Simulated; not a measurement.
# HCl with CH₂F₂: superposition error and deformation, part 2 of 3

Gaussian basis. The steps go on from the part before.

### 13 CCSD(T)/def2-TZVPPD

The inputs:

a/in.yaml

```yaml
crystal:
  periodic: [false, false, false]
  atoms:
    - {symbol: Cl, position_ang: [0.113407, -0.642382, -2.734796]}
    - {symbol: H, position_ang: [0.184529, 0.336842, -1.907883]}
basis:
  gaussian: {orbitals: "def2-TZVPPD.json"}
correlation: {method: ccsd_t}
```

b/in.yaml

```yaml
crystal:
  periodic: [false, false, false]
  atoms:
    - {symbol: F, position_ang: [0.341228, 0.991017, 0.093076]}
    - {symbol: C, position_ang: [-0.019534, -0.000288, 0.956633]}
    - {symbol: F, position_ang: [-1.300223, 0.202756, 1.318708]}
    - {symbol: H, position_ang: [0.060434, -0.957177, 0.435036]}
    - {symbol: H, position_ang: [0.620158, 0.069231, 1.839325]}
basis:
  gaussian: {orbitals: "def2-TZVPPD.json"}
correlation: {method: ccsd_t}
```

Each run has its own folder and the same command.

On the command line:

```bash
dft run in.yaml --threads 4 --pin off --events-out ev --progress --plain --max-ram 9574MiB
```

Log of a, cut to the lines that bear on the results:

```text
Functional definition: HF
  name "HF"
  cite "Fock, Z. Phys. 61, 126 (1930) doi:10.1007/BF01340294"
  parent pbe
[...]
386 factors; integrals over basis functions are off by at most 1.1e-3 eV
[...]
mean field -12519.95391790 eV, -460.0998201531 hartree, gradient 2.5e-6 eV, S^2 0.000000; 0 other end points of the search recorded, 0 dependent functions left out
5 core orbitals not correlated: weight in the atoms' cores, before any rotation towards them, 1.000 or more for the frozen orbitals, at most 0.000 for the correlated occupied ones
reference -12519.95391790 eV, -460.0998201531 hartree; 4, 4 occupied and 59, 59 virtual orbitals, 386 factors
second order -5.58158192 eV of doubles, -0.00000000 eV of singles
cycle   1  -5.99596806 eV  change   -4.1e-1 eV  update   4.0e-2
[...]
cycle   8  -6.13890031 eV  change    1.2e-6 eV  update   3.3e-6
perturbative correction -0.22631475 eV, -0.0083169136 hartree
Total energy: -12526.31913296 eV, -460.3337374921 hartree
```

b printed, cut to the lines that bear on the results:

```text
[... 4 set-up lines as earlier in the session ...]
[...]
931 factors; integrals over basis functions are off by at most 9.0e-4 eV
[...]
mean field -6476.57000462 eV, -238.0095576929 hartree, gradient 1.2e-6 eV, S^2 0.000000; 0 other end points of the search recorded, 0 dependent functions left out
3 core orbitals not correlated: weight in the atoms' cores, before any rotation towards them, 1.000 or more for the frozen orbitals, at most 0.000 for the correlated occupied ones
reference -6476.57000462 eV, -238.0095576929 hartree; 10, 10 occupied and 138, 138 virtual orbitals, 931 factors
second order -18.33795948 eV of doubles, -0.00000000 eV of singles
cycle   1  -18.20411005 eV  change    1.3e-1 eV  update   8.4e-2
[...]
cycle   9  -18.65249323 eV  change   -4.5e-6 eV  update   1.2e-5
perturbative correction -0.57425200 eV, -0.0211033716 hartree
Total energy: -6495.79674984 eV, -238.7161275475 hartree
```

They took 0.4 s (a), 9 s (b) on 4 threads of Arm Neoverse V2, shared host; peak memory 1.1 GiB.

### 14 Relaxing HCl alone

Contents of relax-a/in.yaml:

```yaml
crystal:
  periodic: [false, false, false]
  atoms:
    - {symbol: Cl, position_ang: [0.113407, -0.642382, -2.734796]}
    - {symbol: H, position_ang: [0.184529, 0.336842, -1.907883]}
basis:
  gaussian: {orbitals: def2-TZVP}
hamiltonian: {xc: pbe0, dispersion: d4}
relax: {f_tol: 0.005, max_steps: 200}
```

On the command line:

```bash
dft run in.yaml --threads 4 --pin off --events-out ev --progress --plain --max-ram 9574MiB
```

Log, cut to the lines that bear on the results:

```text
[... 5 set-up lines as earlier in the session ...]
[...]
312 factors; their error is unknown
[...]
mean field -12535.31608992 eV, -460.6643695622 hartree, gradient 4.2e-5 eV, S^2 0.000000; 0 other end points of the search recorded, 0 dependent functions left out
[...]
reference -12535.31647376 eV, -460.6643836680 hartree; 9, 9 occupied and 34, 34 virtual orbitals, 312 factors
Total energy: -12535.32105166 eV, -460.6645519026 hartree
Atom 0 at     0.113539    -0.640558    -2.733256 Å, force    -0.000027    -0.000372    -0.000314 eV/Å
Atom 1 at     0.184397     0.335018    -1.909423 Å, force     0.000027     0.000372     0.000314 eV/Å
Dipole moment:     0.014550     0.200333     0.169173 e Å
```

It took 0.5 s on 4 threads of Arm Neoverse V2, shared host.

Along the way:

```tsv
step	energy from step 1 (eV)	largest force component (eV/Å)
1	0.0000	0.1162
2	-0.0003	0.0474
3	-0.0004	0.0004
```

The bond:

```tsv
bond	before (Å)	after (Å)	change (Å)
Cl1–H2	1.284	1.279	-0.005
```

### 15 Relaxing CH₂F₂ alone

Contents of relax-b/in.yaml:

```yaml
crystal:
  periodic: [false, false, false]
  atoms:
    - {symbol: F, position_ang: [0.341228, 0.991017, 0.093076]}
    - {symbol: C, position_ang: [-0.019534, -0.000288, 0.956633]}
    - {symbol: F, position_ang: [-1.300223, 0.202756, 1.318708]}
    - {symbol: H, position_ang: [0.060434, -0.957177, 0.435036]}
    - {symbol: H, position_ang: [0.620158, 0.069231, 1.839325]}
basis:
  gaussian: {orbitals: def2-TZVP}
hamiltonian: {xc: pbe0, dispersion: d4}
relax: {f_tol: 0.005, max_steps: 200}
```

On the command line:

```bash
dft run in.yaml --threads 4 --pin off --events-out ev --progress --plain --max-ram 9574MiB
```

Log, cut to the lines that bear on the results:

```text
[... 5 set-up lines as earlier in the session ...]
[...]
580 factors; their error is unknown
[...]
mean field -6499.55651558 eV, -238.8542963898 hartree, gradient 5.1e-6 eV, S^2 0.000000; 0 other end points of the search recorded, 0 dependent functions left out
[...]
Atom 1 at    -0.016092     0.005978     0.951488 Å, force     0.003333    -0.003989    -0.000291 eV/Å
Atom 2 at    -1.301417     0.201100     1.320537 Å, force     0.002834     0.000967    -0.001236 eV/Å
Atom 3 at     0.060252    -0.955932     0.436759 Å, force    -0.000988     0.003289     0.001819 eV/Å
Atom 4 at     0.618525     0.066791     1.840106 Å, force    -0.003051     0.001142    -0.003437 eV/Å
Dipole moment:     0.227719    -0.288647     0.119853 e Å
```

It took 1.9 s on 4 threads of Arm Neoverse V2, shared host.

The steps of the relaxation:

```tsv
step	energy from step 1 (eV)	largest force component (eV/Å)
1	0.0000	0.3609
2	-0.0020	0.1944
3	-0.0030	0.0040
```

Distances of close pairs at the start and the end, largest changes first:

```tsv
bond	before (Å)	after (Å)	change (Å)
F1–C2	1.363	1.351	-0.012
C2–F3	1.346	1.351	+0.005
C2–H5	1.092	1.094	+0.001
C2–H4	1.093	1.094	+0.001
```

### 16 PBE-D4/def2-TZVPPD

Contents of free-a/in.yaml:

```yaml
crystal:
  periodic: [false, false, false]
  atoms:
    - {symbol: Cl, position_ang: [0.113539, -0.640558, -2.733256]}
    - {symbol: H, position_ang: [0.184397, 0.335018, -1.909423]}
basis:
  gaussian: {orbitals: "def2-TZVPPD.json"}
hamiltonian: {xc: pbe, dispersion: d4}
```

Contents of free-b/in.yaml:

```yaml
crystal:
  periodic: [false, false, false]
  atoms:
    - {symbol: F, position_ang: [0.340795, 0.987602, 0.093888]}
    - {symbol: C, position_ang: [-0.016092, 0.005978, 0.951488]}
    - {symbol: F, position_ang: [-1.301417, 0.201100, 1.320537]}
    - {symbol: H, position_ang: [0.060252, -0.955932, 0.436759]}
    - {symbol: H, position_ang: [0.618525, 0.066791, 1.840106]}
basis:
  gaussian: {orbitals: "def2-TZVPPD.json"}
hamiltonian: {xc: pbe, dispersion: d4}
```

The same command starts each run, in its folder.

On the command line:

```bash
dft run in.yaml --threads 4 --pin off --events-out ev --progress --plain --max-ram 9574MiB
```

Output in free-a, cut to the lines that bear on the results:

```text
[... 4 set-up lines as earlier in the session ...]
[...]
383 factors; their error is unknown
[...]
mean field -12534.35579470 eV, -460.6290793638 hartree, gradient 5.2e-5 eV, S^2 0.000000; 0 other end points of the search recorded, 0 dependent functions left out
reference -12534.35584345 eV, -460.6290811553 hartree; 9, 9 occupied and 59, 59 virtual orbitals, 383 factors
Total energy: -12534.36150460 eV, -460.6292891987 hartree
```

free-b printed, cut to the lines that bear on the results:

```text
[... 4 set-up lines as earlier in the session ...]
[...]
686 factors; their error is unknown
[...]
mean field -6499.55650613 eV, -238.8542960428 hartree, gradient 8.0e-6 eV, S^2 0.000000; 0 other end points of the search recorded, 0 dependent functions left out
reference -6499.55655391 eV, -238.8542977987 hartree; 13, 13 occupied and 138, 138 virtual orbitals, 686 factors
Total energy: -6499.59320966 eV, -238.8556448726 hartree
```

They took 0.2 s (free-a), 0.5 s (free-b) on 4 threads of Arm Neoverse V2, shared host.

### 17 r2SCAN-D4/def2-TZVPPD

Each input of step 16 (free-a, free-b) changes in the same lines:

```diff
-hamiltonian: {xc: pbe, dispersion: d4}
+hamiltonian: {xc: r2scan, dispersion: d4}
```

One command serves all of them, each in its own folder.

On the command line:

```bash
dft run in.yaml --threads 4 --pin off --events-out ev --progress --plain --max-ram 9574MiB
```

Output in free-a, cut to the lines that bear on the results:

```text
[... 5 set-up lines as earlier in the session ...]
[...]
383 factors; their error is unknown
[...]
mean field -12538.65085333 eV, -460.7869198571 hartree, gradient 4.4e-6 eV, S^2 0.000000; 0 other end points of the search recorded, 0 dependent functions left out
reference -12538.65087031 eV, -460.7869204812 hartree; 9, 9 occupied and 59, 59 virtual orbitals, 383 factors
Total energy: -12538.65213626 eV, -460.7869670039 hartree
```

Output in free-b, cut to the lines that bear on the results:

```text
[... 5 set-up lines as earlier in the session ...]
[...]
686 factors; their error is unknown
[...]
mean field -6503.17777634 eV, -238.9873752682 hartree, gradient 1.6e-5 eV, S^2 0.000000; 0 other end points of the search recorded, 0 dependent functions left out
reference -6503.17779255 eV, -238.9873758640 hartree; 13, 13 occupied and 138, 138 virtual orbitals, 686 factors
Total energy: -6503.18640086 eV, -238.9876922134 hartree
```

Times: 0.6 s (free-a), 1.1 s (free-b) on 4 threads of Arm Neoverse V2, shared host.

### 18 PBE0-D4/def2-TZVPPD

Each input of step 17 (free-a, free-b) changes in the same lines:

```diff
-hamiltonian: {xc: r2scan, dispersion: d4}
+hamiltonian: {xc: pbe0, dispersion: d4}
+output: {orbitals: {seedname: orbitals}}
```

One command serves all of them, each in its own folder.

On the command line:

```bash
dft run in.yaml --threads 4 --pin off --events-out ev --progress --plain --max-ram 9574MiB
```

Log of free-a, cut to the lines that bear on the results:

```text
[... 5 set-up lines as earlier in the session ...]
[...]
393 factors; their error is unknown
[...]
mean field -12535.37950629 eV, -460.6667000706 hartree, gradient 1.8e-5 eV, S^2 0.000000; 0 other end points of the search recorded, 0 dependent functions left out
reference -12535.37954169 eV, -460.6667013716 hartree; 9, 9 occupied and 59, 59 virtual orbitals, 393 factors
Total energy: -12535.38411959 eV, -460.6668696062 hartree
```

Output in free-b, cut to the lines that bear on the results:

```text
[... 5 set-up lines as earlier in the session ...]
[...]
686 factors; their error is unknown
[...]
mean field -6499.62865864 eV, -238.8569475983 hartree, gradient 8.7e-5 eV, S^2 0.000000; 0 other end points of the search recorded, 0 dependent functions left out
reference -6499.62869328 eV, -238.8569488715 hartree; 13, 13 occupied and 138, 138 virtual orbitals, 686 factors
Total energy: -6499.65831941 eV, -238.8580376117 hartree
```

Wall times: 0.3 s (free-a), 0.65 s (free-b) on 4 threads of Arm Neoverse V2, shared host.

### 19 B3LYP-D4/def2-TZVPPD

The same edit goes into each in.yaml of step 18 (free-a, free-b):

```diff
-hamiltonian: {xc: pbe0, dispersion: d4}
-output: {orbitals: {seedname: orbitals}}
+hamiltonian: {xc: {name: B3LYP}, dispersion: d4}
```

Each run has its own folder and the same command.

On the command line:

```bash
dft run in.yaml --threads 4 --pin off --events-out ev --progress --plain --max-ram 9574MiB
```

Output in free-a, cut to the lines that bear on the results:

```text
[... 6 set-up lines as earlier in the session ...]
[...]
393 factors; their error is unknown
[...]
mean field -12540.03387704 eV, -460.8377450411 hartree, gradient 2.3e-5 eV, S^2 0.000000; 0 other end points of the search recorded, 0 dependent functions left out
reference -12540.03407956 eV, -460.8377524834 hartree; 9, 9 occupied and 59, 59 virtual orbitals, 393 factors
Total energy: -12540.04326616 eV, -460.8380900847 hartree
```

free-b printed, cut to the lines that bear on the results:

```text
[... 6 set-up lines as earlier in the session ...]
[...]
686 factors; their error is unknown
[...]
mean field -6506.19844891 eV, -239.0983829377 hartree, gradient 1.1e-5 eV, S^2 0.000000; 0 other end points of the search recorded, 0 dependent functions left out
reference -6506.19867820 eV, -239.0983913640 hartree; 13, 13 occupied and 138, 138 virtual orbitals, 686 factors
Total energy: -6506.25740686 eV, -239.1005496023 hartree
```

They took 0.3 s (free-a), 0.7 s (free-b) on 4 threads of Arm Neoverse V2, shared host.

### 20 wB97X-V/def2-TZVPPD

The same edit goes into each in.yaml of step 19 (free-a, free-b):

```diff
-hamiltonian: {xc: {name: B3LYP}, dispersion: d4}
+hamiltonian: {xc: {name: wB97X-V}}
```

The same command starts each run, in its folder.

On the command line:

```bash
dft run in.yaml --threads 4 --pin off --events-out ev --progress --plain --max-ram 9574MiB
```

free-a printed, cut to the lines that bear on the results:

```text
[... 5 set-up lines as earlier in the session ...]
[...]
      + integral(e_c_pw_opposite_spin*poly(b97_u_opposite, cos0, cos1)) + vv10(b, c)
386 factors; their error is unknown
86 factors; integrals over basis functions are off by at most 5.7e-5 eV
[...]
mean field -12537.64899852 eV, -460.7501023717 hartree, gradient 1.8e-5 eV, S^2 0.000000; 0 other end points of the search recorded, 0 dependent functions left out
reference -12537.64899623 eV, -460.7501022879 hartree; 9, 9 occupied and 59, 59 virtual orbitals, 386 factors
Total energy: -12537.64899623 eV, -460.7501022879 hartree
```

free-b printed, cut to the lines that bear on the results:

```text
[... 5 set-up lines as earlier in the session ...]
[...]
      + integral(e_c_pw_opposite_spin*poly(b97_u_opposite, cos0, cos1)) + vv10(b, c)
686 factors; their error is unknown
203 factors; integrals over basis functions are off by at most 2.2e-5 eV
[...]
mean field -6503.94239831 eV, -239.0154746073 hartree, gradient 2.4e-5 eV, S^2 0.000000; 0 other end points of the search recorded, 0 dependent functions left out
reference -6503.94239606 eV, -239.0154745247 hartree; 13, 13 occupied and 138, 138 virtual orbitals, 686 factors
Total energy: -6503.94239606 eV, -239.0154745247 hartree
```

They took 0.55 s (free-a), 1.7 s (free-b) on 4 threads of Arm Neoverse V2, shared host.

### 21 wB97M-V/def2-TZVPPD

Each input of step 20 (free-a, free-b) changes in the same lines:

```diff
-hamiltonian: {xc: {name: wB97X-V}}
+hamiltonian: {xc: {name: wB97M-V}}
```

One command serves all of them, each in its own folder.

On the command line:

```bash
dft run in.yaml --threads 4 --pin off --events-out ev --progress --plain --max-ram 9574MiB
```

Log of free-a, cut to the lines that bear on the results:

```text
[... 5 set-up lines as earlier in the session ...]
  # Of w^i u^j: cxij and so on, Table III.
[...]
  gx(w, u) = 1 - cx + cx01*u + cx10*w
[...]
      + integral(e_c_pw_mod_opposite_spin*gos(b97_w_opposite, b97_u_opposite)) + vv10(b, c)
386 factors; their error is unknown
86 factors; integrals over basis functions are off by at most 5.7e-5 eV
[...]
mean field -12538.78046202 eV, -460.7916828884 hartree, gradient 1.8e-5 eV, S^2 0.000000; 0 other end points of the search recorded, 0 dependent functions left out
reference -12538.78052054 eV, -460.7916850393 hartree; 9, 9 occupied and 59, 59 virtual orbitals, 386 factors
Total energy: -12538.78052054 eV, -460.7916850393 hartree
```

Output in free-b, cut to the lines that bear on the results:

```text
[... 5 set-up lines as earlier in the session ...]
  # Of w^i u^j: cxij and so on, Table III.
[...]
  gx(w, u) = 1 - cx + cx01*u + cx10*w
[...]
      + integral(e_c_pw_mod_opposite_spin*gos(b97_w_opposite, b97_u_opposite)) + vv10(b, c)
686 factors; their error is unknown
203 factors; integrals over basis functions are off by at most 2.2e-5 eV
[...]
mean field -6504.21089557 eV, -239.0253416999 hartree, gradient 1.6e-5 eV, S^2 0.000000; 0 other end points of the search recorded, 0 dependent functions left out
reference -6504.21095146 eV, -239.0253437537 hartree; 13, 13 occupied and 138, 138 virtual orbitals, 686 factors
Total energy: -6504.21095146 eV, -239.0253437537 hartree
```

They took 0.55 s (free-a), 2.1 s (free-b) on 4 threads of Arm Neoverse V2, shared host.

### 22 B2PLYP/def2-TZVPPD

The same edit goes into each in.yaml of step 21 (free-a, free-b):

```diff
-hamiltonian: {xc: {name: wB97M-V}}
+hamiltonian: {xc: {name: B2PLYP}}
```

The same command starts each run, in its folder.

On the command line:

```bash
dft run in.yaml --threads 4 --pin off --events-out ev --progress --plain --max-ram 9574MiB
```

Log of free-a, cut to the lines that bear on the results:

```text
[... 5 set-up lines as earlier in the session ...]
[...]
386 factors; integrals over basis functions are off by at most 1.1e-3 eV
[...]
mean field -12534.16927093 eV, -460.6222247416 hartree, gradient 1.1e-6 eV, S^2 0.000000; 0 other end points of the search recorded, 0 dependent functions left out
5 core orbitals not correlated: weight in the atoms' cores, before any rotation towards them, 1.000 or more for the frozen orbitals, at most 0.000 for the correlated occupied ones
reference -12534.16939519 eV, -460.6222293081 hartree; 4, 4 occupied and 59, 59 virtual orbitals, 386 factors
second order -6.74872429 eV of doubles, -0.00000000 eV of singles
Total energy: -12535.99155075 eV, -460.6891922899 hartree
```

free-b printed, cut to the lines that bear on the results:

```text
[... 5 set-up lines as earlier in the session ...]
[...]
931 factors; integrals over basis functions are off by at most 9.4e-4 eV
[...]
mean field -6496.43085107 eV, -238.7394303378 hartree, gradient 3.8e-6 eV, S^2 0.000000; 0 other end points of the search recorded, 0 dependent functions left out
3 core orbitals not correlated: weight in the atoms' cores, before any rotation towards them, 1.000 or more for the frozen orbitals, at most 0.000 for the correlated occupied ones
reference -6496.43098812 eV, -238.7394353742 hartree; 10, 10 occupied and 138, 138 virtual orbitals, 931 factors
second order -21.73330408 eV of doubles, -0.00000000 eV of singles
Total energy: -6502.29898022 eV, -238.9550801064 hartree
```

They took 0.3 s (free-a), 1.3 s (free-b) on 4 threads of Arm Neoverse V2, shared host.

### 23 BLYP-D4/def2-TZVPPD

The same edit goes into each in.yaml of step 22 (free-a, free-b):

```diff
-hamiltonian: {xc: {name: B2PLYP}}
+hamiltonian: {xc: {name: BLYP}, dispersion: d4}
```

One command serves all of them, each in its own folder.

On the command line:

```bash
dft run in.yaml --threads 4 --pin off --events-out ev --progress --plain --max-ram 9574MiB
```

free-a printed, cut to the lines that bear on the results:

```text
[... 4 set-up lines as earlier in the session ...]
[...]
383 factors; their error is unknown
[...]
mean field -12539.44109196 eV, -460.8159605912 hartree, gradient 6.0e-5 eV, S^2 0.000000; 0 other end points of the search recorded, 0 dependent functions left out
reference -12539.44135849 eV, -460.8159703858 hartree; 9, 9 occupied and 59, 59 virtual orbitals, 383 factors
Total energy: -12539.45484761 eV, -460.8164661018 hartree
```

free-b printed, cut to the lines that bear on the results:

```text
[... 4 set-up lines as earlier in the session ...]
[...]
686 factors; their error is unknown
[...]
mean field -6505.24196521 eV, -239.0632328100 hartree, gradient 3.3e-5 eV, S^2 0.000000; 0 other end points of the search recorded, 0 dependent functions left out
reference -6505.24227903 eV, -239.0632443427 hartree; 13, 13 occupied and 138, 138 virtual orbitals, 686 factors
Total energy: -6505.32964351 eV, -239.0664549283 hartree
```

Times: 0.3 s (free-a), 0.6 s (free-b) on 4 threads of Arm Neoverse V2, shared host.

### 24 revPBE-D4/def2-TZVPPD

Each input of step 23 (free-a, free-b) changes in the same lines:

```diff
-hamiltonian: {xc: {name: BLYP}, dispersion: d4}
+hamiltonian: {xc: {name: revPBE}, dispersion: d4}
```

Each run has its own folder and the same command.

On the command line:

```bash
dft run in.yaml --threads 4 --pin off --events-out ev --progress --plain --max-ram 9574MiB
```

free-a printed, cut to the lines that bear on the results:

```text
[... 4 set-up lines as earlier in the session ...]
[...]
383 factors; their error is unknown
[...]
mean field -12537.30942128 eV, -460.7376231385 hartree, gradient 5.5e-5 eV, S^2 0.000000; 0 other end points of the search recorded, 0 dependent functions left out
reference -12537.30948202 eV, -460.7376253705 hartree; 9, 9 occupied and 59, 59 virtual orbitals, 383 factors
Total energy: -12537.33267895 eV, -460.7384778421 hartree
```

Output in free-b, cut to the lines that bear on the results:

```text
[... 4 set-up lines as earlier in the session ...]
[...]
686 factors; their error is unknown
[...]
mean field -6503.95666718 eV, -239.0159989788 hartree, gradient 1.1e-5 eV, S^2 0.000000; 0 other end points of the search recorded, 0 dependent functions left out
reference -6503.95672667 eV, -239.0160011651 hartree; 13, 13 occupied and 138, 138 virtual orbitals, 686 factors
Total energy: -6504.11482209 eV, -239.0218110643 hartree
```

Times: 0.2 s (free-a), 0.5 s (free-b) on 4 threads of Arm Neoverse V2, shared host.

(Part 2 of 3 ends here.)
